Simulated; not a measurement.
# SiO (singlet): geometry optimisation

Aim: relax a generated start of SiO (singlet) and see which bonds hold.

Computed with an electronic-structure code, Gaussian basis. Level: RKS PBE0/def2-SVP.

### 1 The starting structure

2 atoms, charge 0, spin multiplicity 1.

Atoms are counted from 1 here; the program's logs count them from 0.

Bond lengths: Si1–O2 1.491 Å.

The start is a generated structure. Sticks and bond lists go by distance. 

### 2 The run

in.yaml

```yaml
crystal:
  periodic: [false, false, false]
  atoms:
    - {symbol: Si, position_ang: [-0.000730, 0.000440, -0.000160]}
    - {symbol: O, position_ang: [-0.690510, -1.217740, -0.513580]}
basis:
  gaussian: {orbitals: def2-SVP}
hamiltonian: {xc: pbe0}
relax: {f_tol: 0.01, max_steps: 150}
```

Run with:

```console
$ dft run in.yaml --threads 1 --pin off --events-out ev --progress --plain --max-ram 24576MiB --backend cuda --devices 0, --max-vram 18GiB
```

What it wrote, shortened:

```text
Functional definition: PBE0
  name "PBE0"
  cite "Adamo & Barone, J. Chem. Phys. 110, 6158 (1999) doi:10.1063/1.478522"
  cite "Perdew, Burke & Ernzerhof, Phys. Rev. Lett. 77, 3865 (1996) doi:10.1103/PhysRevLett.77.3865"
  parent pbe
[...]
308 factors; integrals over basis functions are off by at most 4.0e-4 eV
[...]
mean field -9914.63359934 eV, -364.3560643956 hartree, gradient 1.2e-5 eV, S^2 0.000000; 0 other end points of the search recorded, 0 dependent functions left out
[...]
reference -9914.63361549 eV, -364.3560649891 hartree; 11, 11 occupied and 21, 21 virtual orbitals, 308 factors
relax step   1: F+E_penalty+E_count = -9914.63359934 eV  Δ(F+E_penalty+E_count) = +0.000e0 eV  max|allowed force component| = 1.711e0 eV/Å  Δτ_max = 0.0000 Å  (24 SCF iters, accepted)
[...]
relax step   3: F+E_penalty+E_count = -9914.66632998 eV  Δ(F+E_penalty+E_count) = -6.707e-3 eV  max|allowed force component| = 4.243e-2 eV/Å  Δτ_max = 0.0070 Å  (22 SCF iters, accepted)
[...]
relax step   4: F+E_penalty+E_count = -9914.66635260 eV  Δ(F+E_penalty+E_count) = -2.262e-5 eV  max|allowed force component| = 1.162e-4 eV/Å  Δτ_max = 0.0004 Å  (17 SCF iters, accepted)
308 factors; integrals over basis functions are off by at most 4.2e-4 eV
mean field -9914.66635260 eV, -364.3572680557 hartree, gradient 1.7e-5 eV, S^2 0.000000; 1 other end points of the search recorded, 0 dependent functions left out
[...]
reference -9914.66636852 eV, -364.3572686410 hartree; 11, 11 occupied and 21, 21 virtual orbitals, 308 factors
Total energy: -9914.66636852 eV, -364.3572686410 hartree
Atom 0 at     0.006722     0.013601     0.005387 Å, force    -0.000066    -0.000116    -0.000049 eV/Å
Atom 1 at    -0.697962    -1.230901    -0.519127 Å, force     0.000066     0.000116     0.000049 eV/Å
Dipole moment:     0.259735     0.458702     0.193327 e Å
```

Wall time 26 s (1 × NVIDIA H100 80GB HBM3 with 1 thread of AMD EPYC 7R13 (Zen 3), shared host); peak host memory 1.6 GiB.

Step by step:

```tsv
step	energy from step 1 (eV)	largest force component (eV/Å)
1	0.0000	1.7111
2	-0.0260	0.7511
3	-0.0327	0.0424
4	-0.0328	0.0001
```

The bond:

```tsv
bond	before (Å)	after (Å)	change (Å)
Si1–O2	1.491	1.523	+0.032
```

Mulliken charges at the end point, from the report:

```tsv
atom	value (e)
Si1	0.40
O2	-0.40
```

At the end: Bond lengths: Si1–O2 1.523 Å.

### 3 What came out

```
                  quantity          value
                     steps              4
             energy gained       0.033 eV
shift from the start (rms)        0.016 Å
              total energy  -9914.6664 eV
             dipole moment         2.70 D
```

What this shows: The bonds of the start are those of the end. Si1–O2 went from 1.491 to 1.523 Å. No vibrations were run, so this is a stationary point, not a proven minimum, and this spin need not be the ground state's.
